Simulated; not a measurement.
**SiCN (doublet): CAM-B3LYP, wB97M-V, B2PLYP, RPA-PBE over vertical spin and charge gaps and displaced geometries, cc-pVDZ**

Aim: run SiCN (doublet) with these functionals over vertical spin and charge gaps and displaced geometries, and hold them against the top wave-function level at the same points.

Computed with an electronic-structure code, Gaussian basis. Level: cc-pVDZ, all electrons in the functionals, frozen cores in the correlation of double hybrids and RPA.

Plan: CAM-B3LYP, wB97M-V, B2PLYP, RPA-PBE, at charge 0, doublet; charge 0, quartet; charge 1, singlet; charge 1, triplet; displaced geometry v1; displaced geometry v2 (not every functional at every point).

15 further runs of the same task are left out: 1 for a known fault of the program, 8 that didn't finish, 6 set aside as unsound or not needed.

**1. The system**

The geometry is a PBE0/def2-TZVP stationary point (not a proven minimum).

3 atoms, charge 0, spin multiplicity 2.

Atoms are counted from 1 here; the program's logs count them from 0.

Bond lengths: C1–Si2 1.822 Å, Si2–N3 1.624 Å. Angles: C1–Si2–N3 157.5°.

No dispersion term is added; wB97M-V holds VV10 nonlocal correlation.

The geometry shown and the zero of energy belong to the point charge 0, doublet. The yardstick, UCCSD(T), and other wave-function levels (R restricted, U unrestricted, valence and pair active spaces) come from earlier runs.

**2. CAM-B3LYP, charge 0, doublet**

Contents of in.yaml:

```yaml
crystal:
  periodic: [false, false, false]
  atoms:
    - {symbol: C, position_ang: [0.000000, -0.176914, 1.804270]}
    - {symbol: Si, position_ang: [0.000000, 0.160791, 0.014299]}
    - {symbol: N, position_ang: [0.000000, -0.170706, -1.575828]}
basis:
  gaussian: {orbitals: cc-pVDZ}
magnetization: {spin_polarized: true, initial_magnetization: 1}
hamiltonian: {xc: {name: CAM-B3LYP}}
```

Started as:

```console
dft run in.yaml --threads 1 --pin off --events-out ev --progress --plain --max-ram 2393MiB
```

The log of the run:

```text
Functional definition: CAM-B3LYP
  name "CAM-B3LYP"
  cite "Yanai, Tew & Handy, Chem. Phys. Lett. 393, 51 (2004) doi:10.1016/j.cplett.2004.06.011"
  cite "Iikura, Tsuneda, Yanai & Hirao, J. Chem. Phys. 115, 3540 (2001) doi:10.1063/1.1383587"
  cite "Becke, Phys. Rev. A 38, 3098 (1988) doi:10.1103/PhysRevA.38.3098"
  cite "Lee, Yang & Parr, Phys. Rev. B 37, 785 (1988) doi:10.1103/PhysRevB.37.785"
  cite "Vosko, Wilk & Nusair, Can. J. Phys. 58, 1200 (1980) doi:10.1139/p80-159"
  parameter alpha = 0.19
  parameter beta = 0.46
  parameter omega = 0.33/bohr
  parameter ac = 0.81
  # Exact exchange under (alpha + beta erf(omega r))/r, Becke's under what is left of 1/r.
  exchange = (1 - alpha - beta)*b88_x + beta*b88_x_sr(omega) + alpha*exact_x + beta*exact_x_lr(omega)
  correlation = (1 - ac)*vwn5_c + ac*lyp_c
454 factors; integrals over basis functions are off by at most 7.3e-4 eV
141 factors; integrals over basis functions are off by at most 2.0e-5 eV
mean field evaluation 1: about -10379.9578 eV, gradient 5.1e1 eV
mean field evaluation 2: about -10220.4979 eV, gradient 1.3e2 eV
mean field evaluation 4: about -10392.3847 eV, gradient 1.6e1 eV
mean field evaluation 8: about -10394.0048 eV, gradient 3.0e-1 eV
mean field evaluation 16: about -10394.0606 eV, gradient 4.4e-2 eV
mean field evaluation 32: about -10394.4517 eV, gradient 7.0e-6 eV
mean field evaluation 64: about -10394.4517 eV, gradient 2.8e-5 eV
mean field evaluation 96: about -10393.7652 eV, gradient 5.9e-1 eV
mean field -10394.45167257 eV, -381.9890533546 hartree, gradient 7.0e-6 eV, S^2 1.504229; 9 other end points of the search recorded, 0 dependent functions left out
reference -10394.45175650 eV, -381.9890564388 hartree; 14, 13 occupied and 32, 33 virtual orbitals, 454 factors
Total energy: -10394.45175650 eV, -381.9890564388 hartree
```

Run time: 9.5 s. Hardware: 1 thread of Arm Neoverse V1, shared host.

From the report: ⟨S²⟩ of the determinant 1.504 (pure doublet: 0.75). The determinant is far from a pure spin state, so its energy mixes those of several spin states (harmless only where they are near-degenerate, as at dissociation).

**3. CAM-B3LYP, charge 0, quartet**

in.yaml, as its differences from that of step 2:

```diff
@@ -8,3 +8,3 @@
   gaussian: {orbitals: cc-pVDZ}
-magnetization: {spin_polarized: true, initial_magnetization: 1}
+magnetization: {spin_polarized: true, initial_magnetization: 3}
 hamiltonian: {xc: {name: CAM-B3LYP}}
```

Same command.

The log of the run (excerpt; [...] marks lines left out):

```text
Functional definition: CAM-B3LYP
  name "CAM-B3LYP"
  cite "Yanai, Tew & Handy, Chem. Phys. Lett. 393, 51 (2004) doi:10.1016/j.cplett.2004.06.011"
  cite "Iikura, Tsuneda, Yanai & Hirao, J. Chem. Phys. 115, 3540 (2001) doi:10.1063/1.1383587"
  cite "Becke, Phys. Rev. A 38, 3098 (1988) doi:10.1103/PhysRevA.38.3098"
  cite "Lee, Yang & Parr, Phys. Rev. B 37, 785 (1988) doi:10.1103/PhysRevB.37.785"
  cite "Vosko, Wilk & Nusair, Can. J. Phys. 58, 1200 (1980) doi:10.1139/p80-159"
[...]
  # Exact exchange under (alpha + beta erf(omega r))/r, Becke's under what is left of 1/r.
[...]
454 factors; integrals over basis functions are off by at most 7.3e-4 eV
141 factors; integrals over basis functions are off by at most 2.0e-5 eV
[...]
mean field -10394.30463443 eV, -381.9836498027 hartree, gradient 1.9e-5 eV, S^2 4.032276; 3 other end points of the search recorded, 0 dependent functions left out
reference -10394.30472157 eV, -381.9836530048 hartree; 15, 12 occupied and 31, 34 virtual orbitals, 454 factors
Total energy: -10394.30472157 eV, -381.9836530048 hartree
```

It took 3.1 s on 1 thread of Arm Neoverse V1, shared host.

From the report: ⟨S²⟩ of the determinant 4.032 (pure quartet: 3.75).

From charge 0, doublet: +0.147 eV.

**4. CAM-B3LYP, displaced geometry v1**

Contents of in.yaml:

```yaml
crystal:
  periodic: [false, false, false]
  atoms:
    - {symbol: C, position_ang: [-0.011769, -0.179710, 1.823979]}
    - {symbol: Si, position_ang: [-0.012602, 0.141852, 0.022855]}
    - {symbol: N, position_ang: [0.035362, -0.130334, -1.609885]}
basis:
  gaussian: {orbitals: cc-pVDZ}
magnetization: {spin_polarized: true, initial_magnetization: 1}
hamiltonian: {xc: {name: CAM-B3LYP}}
```

Same command.

The log of the run (excerpt; [...] marks lines left out):

```text
Functional definition: CAM-B3LYP
  name "CAM-B3LYP"
  cite "Yanai, Tew & Handy, Chem. Phys. Lett. 393, 51 (2004) doi:10.1016/j.cplett.2004.06.011"
  cite "Iikura, Tsuneda, Yanai & Hirao, J. Chem. Phys. 115, 3540 (2001) doi:10.1063/1.1383587"
  cite "Becke, Phys. Rev. A 38, 3098 (1988) doi:10.1103/PhysRevA.38.3098"
  cite "Lee, Yang & Parr, Phys. Rev. B 37, 785 (1988) doi:10.1103/PhysRevB.37.785"
  cite "Vosko, Wilk & Nusair, Can. J. Phys. 58, 1200 (1980) doi:10.1139/p80-159"
[...]
  # Exact exchange under (alpha + beta erf(omega r))/r, Becke's under what is left of 1/r.
[...]
454 factors; integrals over basis functions are off by at most 7.4e-4 eV
141 factors; integrals over basis functions are off by at most 2.1e-5 eV
[...]
mean field -10394.44308589 eV, -381.9887378000 hartree, gradient 6.6e-6 eV, S^2 1.526491; 9 other end points of the search recorded, 0 dependent functions left out
reference -10394.44316955 eV, -381.9887408744 hartree; 14, 13 occupied and 32, 33 virtual orbitals, 454 factors
Total energy: -10394.44316955 eV, -381.9887408744 hartree
```

Wall time 12 s (1 thread of Arm Neoverse V1, shared host).

From the report: ⟨S²⟩ of the determinant 1.526 (pure doublet: 0.75). The determinant is far from a pure spin state, so its energy mixes those of several spin states (harmless only where they are near-degenerate, as at dissociation).

From charge 0, doublet: +0.009 eV.

**5. CAM-B3LYP, displaced geometry v2**

Contents of in.yaml:

```yaml
crystal:
  periodic: [false, false, false]
  atoms:
    - {symbol: C, position_ang: [0.108436, -0.175035, 1.797368]}
    - {symbol: Si, position_ang: [-0.056438, 0.171044, 0.018991]}
    - {symbol: N, position_ang: [0.020183, -0.192877, -1.579316]}
basis:
  gaussian: {orbitals: cc-pVDZ}
magnetization: {spin_polarized: true, initial_magnetization: 1}
hamiltonian: {xc: {name: CAM-B3LYP}}
```

Same command.

The log of the run (excerpt; [...] marks lines left out):

```text
Functional definition: CAM-B3LYP
  name "CAM-B3LYP"
  cite "Yanai, Tew & Handy, Chem. Phys. Lett. 393, 51 (2004) doi:10.1016/j.cplett.2004.06.011"
  cite "Iikura, Tsuneda, Yanai & Hirao, J. Chem. Phys. 115, 3540 (2001) doi:10.1063/1.1383587"
  cite "Becke, Phys. Rev. A 38, 3098 (1988) doi:10.1103/PhysRevA.38.3098"
  cite "Lee, Yang & Parr, Phys. Rev. B 37, 785 (1988) doi:10.1103/PhysRevB.37.785"
  cite "Vosko, Wilk & Nusair, Can. J. Phys. 58, 1200 (1980) doi:10.1139/p80-159"
[...]
  # Exact exchange under (alpha + beta erf(omega r))/r, Becke's under what is left of 1/r.
[...]
454 factors; integrals over basis functions are off by at most 7.4e-4 eV
141 factors; integrals over basis functions are off by at most 2.0e-5 eV
[...]
mean field -10394.44724223 eV, -381.9888905426 hartree, gradient 3.8e-6 eV, S^2 1.517590; 9 other end points of the search recorded, 0 dependent functions left out
reference -10394.44732621 eV, -381.9888936287 hartree; 14, 13 occupied and 32, 33 virtual orbitals, 454 factors
Total energy: -10394.44732621 eV, -381.9888936287 hartree
```

It took 10 s on 1 thread of Arm Neoverse V1, shared host.

From the report: ⟨S²⟩ of the determinant 1.518 (pure doublet: 0.75). The determinant is far from a pure spin state, so its energy mixes those of several spin states (harmless only where they are near-degenerate, as at dissociation).

From charge 0, doublet: +0.004 eV.

**6. wB97M-V, charge 0, doublet**

Contents of in.yaml:

```yaml
crystal:
  periodic: [false, false, false]
  atoms:
    - {symbol: C, position_ang: [0.000000, -0.176914, 1.804270]}
    - {symbol: Si, position_ang: [0.000000, 0.160791, 0.014299]}
    - {symbol: N, position_ang: [0.000000, -0.170706, -1.575828]}
basis:
  gaussian: {orbitals: cc-pVDZ}
magnetization: {spin_polarized: true, initial_magnetization: 1}
hamiltonian: {xc: {name: wB97M-V}}
output: {orbitals: {seedname: orbitals}}
```

Launched as before.

The log of the run (excerpt; [...] marks lines left out):

```text
Functional definition: wB97M-V
  name "wB97M-V"
  cite "Mardirossian & Head-Gordon, J. Chem. Phys. 144, 214110 (2016) doi:10.1063/1.4952647"
  cite "Becke, J. Chem. Phys. 107, 8554 (1997) doi:10.1063/1.475007"
  cite "Vydrov & Van Voorhis, J. Chem. Phys. 133, 244103 (2010) doi:10.1063/1.3521275"
  # Of w^i u^j: cxij and so on, Table III.
[...]
  gx(w, u) = 1 - cx + cx01*u + cx10*w
  gss(w, u) = css00 + css04*u^4 + css10*w + css20*w^2 + css43*w^4*u^3
  gos(w, u) = cos00 + cos10*w + (cos20 + cos21*u)*w^2 + (cos60 + cos61*u)*w^6
[...]
      + integral(e_c_pw_mod_opposite_spin*gos(b97_w_opposite, b97_u_opposite)) + vv10(b, c)
454 factors; integrals over basis functions are off by at most 7.3e-4 eV
132 factors; integrals over basis functions are off by at most 1.5e-5 eV
[...]
mean field -10394.54796313 eV, -381.9925919672 hartree, gradient 2.1e-6 eV, S^2 1.494450; 11 other end points of the search recorded, 0 dependent functions left out
reference -10394.54799146 eV, -381.9925930085 hartree; 14, 13 occupied and 32, 33 virtual orbitals, 454 factors
Total energy: -10394.54799146 eV, -381.9925930085 hartree
```

It took 34 s on 1 thread of Arm Neoverse V1, shared host.

From the report: ⟨S²⟩ of the determinant 1.494 (pure doublet: 0.75). The determinant is far from a pure spin state, so its energy mixes those of several spin states (harmless only where they are near-degenerate, as at dissociation).

**7. wB97M-V, charge 0, quartet**

in.yaml, as its differences from that of step 6:

```diff
@@ -8,4 +8,4 @@
   gaussian: {orbitals: cc-pVDZ}
-magnetization: {spin_polarized: true, initial_magnetization: 1}
+magnetization: {spin_polarized: true, initial_magnetization: 3}
 hamiltonian: {xc: {name: wB97M-V}}
-output: {orbitals: {seedname: orbitals}}
+output: {forces: true, orbitals: {seedname: orbitals}}
```

Same command.

The log of the run (excerpt; [...] marks lines left out):

```text
Functional definition: wB97M-V
  name "wB97M-V"
  cite "Mardirossian & Head-Gordon, J. Chem. Phys. 144, 214110 (2016) doi:10.1063/1.4952647"
  cite "Becke, J. Chem. Phys. 107, 8554 (1997) doi:10.1063/1.475007"
  cite "Vydrov & Van Voorhis, J. Chem. Phys. 133, 244103 (2010) doi:10.1063/1.3521275"
  # Of w^i u^j: cxij and so on, Table III.
[...]
  gx(w, u) = 1 - cx + cx01*u + cx10*w
  gss(w, u) = css00 + css04*u^4 + css10*w + css20*w^2 + css43*w^4*u^3
  gos(w, u) = cos00 + cos10*w + (cos20 + cos21*u)*w^2 + (cos60 + cos61*u)*w^6
[...]
      + integral(e_c_pw_mod_opposite_spin*gos(b97_w_opposite, b97_u_opposite)) + vv10(b, c)
454 factors; integrals over basis functions are off by at most 7.3e-4 eV
132 factors; integrals over basis functions are off by at most 1.5e-5 eV
[...]
mean field -10394.32759354 eV, -381.9844935342 hartree, gradient 1.7e-6 eV, S^2 3.973743; 3 other end points of the search recorded, 0 dependent functions left out
[...]
reference -10394.32762169 eV, -381.9844945688 hartree; 15, 12 occupied and 31, 34 virtual orbitals, 454 factors
Total energy: -10394.32762169 eV, -381.9844945688 hartree
Atom 0 at     0.000000    -0.176914     1.804270 Å, force    -0.000000     0.025300    -0.564798 eV/Å
Atom 1 at     0.000000     0.160791     0.014299 Å, force     0.000000     0.064600     0.557263 eV/Å
Atom 2 at     0.000000    -0.170706    -1.575828 Å, force    -0.000000    -0.089900     0.007535 eV/Å
Dipole moment:     0.000000     0.086060     0.362836 e Å
```

It took 19 s on 1 thread of Arm Neoverse V1, shared host.

From the report: ⟨S²⟩ of the determinant 3.974 (pure quartet: 3.75).

From charge 0, doublet: +0.220 eV.

**8. wB97M-V, charge 1, singlet**

in.yaml, as its differences from that of step 7:

```diff
@@ -8,4 +8,5 @@
   gaussian: {orbitals: cc-pVDZ}
-magnetization: {spin_polarized: true, initial_magnetization: 3}
+total_charge: 1
+magnetization: {spin_polarized: true, initial_magnetization: 0}
 hamiltonian: {xc: {name: wB97M-V}}
-output: {forces: true, orbitals: {seedname: orbitals}}
+output: {orbitals: {seedname: orbitals}}
```

The command is unchanged.

The log of the run (excerpt; [...] marks lines left out):

```text
Functional definition: wB97M-V
  name "wB97M-V"
  cite "Mardirossian & Head-Gordon, J. Chem. Phys. 144, 214110 (2016) doi:10.1063/1.4952647"
  cite "Becke, J. Chem. Phys. 107, 8554 (1997) doi:10.1063/1.475007"
  cite "Vydrov & Van Voorhis, J. Chem. Phys. 133, 244103 (2010) doi:10.1063/1.3521275"
  # Of w^i u^j: cxij and so on, Table III.
[...]
  gx(w, u) = 1 - cx + cx01*u + cx10*w
  gss(w, u) = css00 + css04*u^4 + css10*w + css20*w^2 + css43*w^4*u^3
  gos(w, u) = cos00 + cos10*w + (cos20 + cos21*u)*w^2 + (cos60 + cos61*u)*w^6
[...]
      + integral(e_c_pw_mod_opposite_spin*gos(b97_w_opposite, b97_u_opposite)) + vv10(b, c)
454 factors; integrals over basis functions are off by at most 7.3e-4 eV
132 factors; integrals over basis functions are off by at most 1.5e-5 eV
[...]
mean field -10384.69576942 eV, -381.6305305267 hartree, gradient 7.9e-6 eV, S^2 1.545661; 9 other end points of the search recorded, 0 dependent functions left out
reference -10384.69579752 eV, -381.6305315591 hartree; 13, 13 occupied and 33, 33 virtual orbitals, 454 factors
Total energy: -10384.69579752 eV, -381.6305315591 hartree
```

Wall time 33 s (1 thread of Arm Neoverse V1, shared host).

From the report: ⟨S²⟩ of the determinant 1.546 (pure singlet: 0.00). The determinant is far from a pure spin state, so its energy mixes those of several spin states (harmless only where they are near-degenerate, as at dissociation).

From charge 0, doublet: +9.852 eV.

**9. wB97M-V, charge 1, triplet**

in.yaml, as its differences from that of step 8:

```diff
@@ -9,3 +9,3 @@
 total_charge: 1
-magnetization: {spin_polarized: true, initial_magnetization: 0}
+magnetization: {spin_polarized: true, initial_magnetization: 2}
 hamiltonian: {xc: {name: wB97M-V}}
```

Same command.

The log of the run (excerpt; [...] marks lines left out):

```text
Functional definition: wB97M-V
  name "wB97M-V"
  cite "Mardirossian & Head-Gordon, J. Chem. Phys. 144, 214110 (2016) doi:10.1063/1.4952647"
  cite "Becke, J. Chem. Phys. 107, 8554 (1997) doi:10.1063/1.475007"
  cite "Vydrov & Van Voorhis, J. Chem. Phys. 133, 244103 (2010) doi:10.1063/1.3521275"
  # Of w^i u^j: cxij and so on, Table III.
[...]
  gx(w, u) = 1 - cx + cx01*u + cx10*w
  gss(w, u) = css00 + css04*u^4 + css10*w + css20*w^2 + css43*w^4*u^3
  gos(w, u) = cos00 + cos10*w + (cos20 + cos21*u)*w^2 + (cos60 + cos61*u)*w^6
[...]
      + integral(e_c_pw_mod_opposite_spin*gos(b97_w_opposite, b97_u_opposite)) + vv10(b, c)
454 factors; integrals over basis functions are off by at most 7.3e-4 eV
132 factors; integrals over basis functions are off by at most 1.5e-5 eV
[...]
mean field -10384.25201900 eV, -381.6142229995 hartree, gradient 5.6e-6 eV, S^2 2.896683; 9 other end points of the search recorded, 0 dependent functions left out
reference -10384.25204729 eV, -381.6142240391 hartree; 14, 12 occupied and 32, 34 virtual orbitals, 454 factors
Total energy: -10384.25204729 eV, -381.6142240391 hartree
```

Run time: 41 s. Hardware: 1 thread of Arm Neoverse V1, shared host.

From the report: ⟨S²⟩ of the determinant 2.897 (pure triplet: 2.00). The determinant is far from a pure spin state, so its energy mixes those of several spin states (harmless only where they are near-degenerate, as at dissociation).

From charge 0, doublet: +10.296 eV.

**10. wB97M-V, displaced geometry v1**

Contents of in.yaml:

```yaml
crystal:
  periodic: [false, false, false]
  atoms:
    - {symbol: C, position_ang: [-0.011769, -0.179710, 1.823979]}
    - {symbol: Si, position_ang: [-0.012602, 0.141852, 0.022855]}
    - {symbol: N, position_ang: [0.035362, -0.130334, -1.609885]}
basis:
  gaussian: {orbitals: cc-pVDZ}
magnetization: {spin_polarized: true, initial_magnetization: 1}
hamiltonian: {xc: {name: wB97M-V}}
output: {orbitals: {seedname: orbitals}}
```

The command is unchanged.

The log of the run (excerpt; [...] marks lines left out):

```text
Functional definition: wB97M-V
  name "wB97M-V"
  cite "Mardirossian & Head-Gordon, J. Chem. Phys. 144, 214110 (2016) doi:10.1063/1.4952647"
  cite "Becke, J. Chem. Phys. 107, 8554 (1997) doi:10.1063/1.475007"
  cite "Vydrov & Van Voorhis, J. Chem. Phys. 133, 244103 (2010) doi:10.1063/1.3521275"
  # Of w^i u^j: cxij and so on, Table III.
[...]
  gx(w, u) = 1 - cx + cx01*u + cx10*w
  gss(w, u) = css00 + css04*u^4 + css10*w + css20*w^2 + css43*w^4*u^3
  gos(w, u) = cos00 + cos10*w + (cos20 + cos21*u)*w^2 + (cos60 + cos61*u)*w^6
[...]
      + integral(e_c_pw_mod_opposite_spin*gos(b97_w_opposite, b97_u_opposite)) + vv10(b, c)
454 factors; integrals over basis functions are off by at most 7.4e-4 eV
132 factors; integrals over basis functions are off by at most 1.5e-5 eV
[...]
mean field -10394.54906434 eV, -381.9926324360 hartree, gradient 5.1e-6 eV, S^2 1.523118; 11 other end points of the search recorded, 0 dependent functions left out
reference -10394.54909261 eV, -381.9926334749 hartree; 14, 13 occupied and 32, 33 virtual orbitals, 454 factors
Total energy: -10394.54909261 eV, -381.9926334749 hartree
```

It took 41 s on 1 thread of Arm Neoverse V1, shared host.

From the report: ⟨S²⟩ of the determinant 1.523 (pure doublet: 0.75). The determinant is far from a pure spin state, so its energy mixes those of several spin states (harmless only where they are near-degenerate, as at dissociation).

From charge 0, doublet: -0.001 eV.

**11. wB97M-V, displaced geometry v2**

Contents of in.yaml:

```yaml
crystal:
  periodic: [false, false, false]
  atoms:
    - {symbol: C, position_ang: [0.108436, -0.175035, 1.797368]}
    - {symbol: Si, position_ang: [-0.056438, 0.171044, 0.018991]}
    - {symbol: N, position_ang: [0.020183, -0.192877, -1.579316]}
basis:
  gaussian: {orbitals: cc-pVDZ}
magnetization: {spin_polarized: true, initial_magnetization: 1}
hamiltonian: {xc: {name: wB97M-V}}
output: {orbitals: {seedname: orbitals}}
```

Same command.

The log of the run (excerpt; [...] marks lines left out):

```text
Functional definition: wB97M-V
  name "wB97M-V"
  cite "Mardirossian & Head-Gordon, J. Chem. Phys. 144, 214110 (2016) doi:10.1063/1.4952647"
  cite "Becke, J. Chem. Phys. 107, 8554 (1997) doi:10.1063/1.475007"
  cite "Vydrov & Van Voorhis, J. Chem. Phys. 133, 244103 (2010) doi:10.1063/1.3521275"
  # Of w^i u^j: cxij and so on, Table III.
[...]
  gx(w, u) = 1 - cx + cx01*u + cx10*w
  gss(w, u) = css00 + css04*u^4 + css10*w + css20*w^2 + css43*w^4*u^3
  gos(w, u) = cos00 + cos10*w + (cos20 + cos21*u)*w^2 + (cos60 + cos61*u)*w^6
[...]
      + integral(e_c_pw_mod_opposite_spin*gos(b97_w_opposite, b97_u_opposite)) + vv10(b, c)
454 factors; integrals over basis functions are off by at most 7.4e-4 eV
132 factors; integrals over basis functions are off by at most 1.6e-5 eV
[...]
mean field -10394.54082543 eV, -381.9923296618 hartree, gradient 2.0e-6 eV, S^2 1.507012; 9 other end points of the search recorded, 0 dependent functions left out
reference -10394.54085378 eV, -381.9923307036 hartree; 14, 13 occupied and 32, 33 virtual orbitals, 454 factors
Total energy: -10394.54085378 eV, -381.9923307036 hartree
```

It took 33 s on 1 thread of Arm Neoverse V1, shared host.

From the report: ⟨S²⟩ of the determinant 1.507 (pure doublet: 0.75). The determinant is far from a pure spin state, so its energy mixes those of several spin states (harmless only where they are near-degenerate, as at dissociation).

From charge 0, doublet: +0.007 eV.

(Part 1 of 2 ends here.)
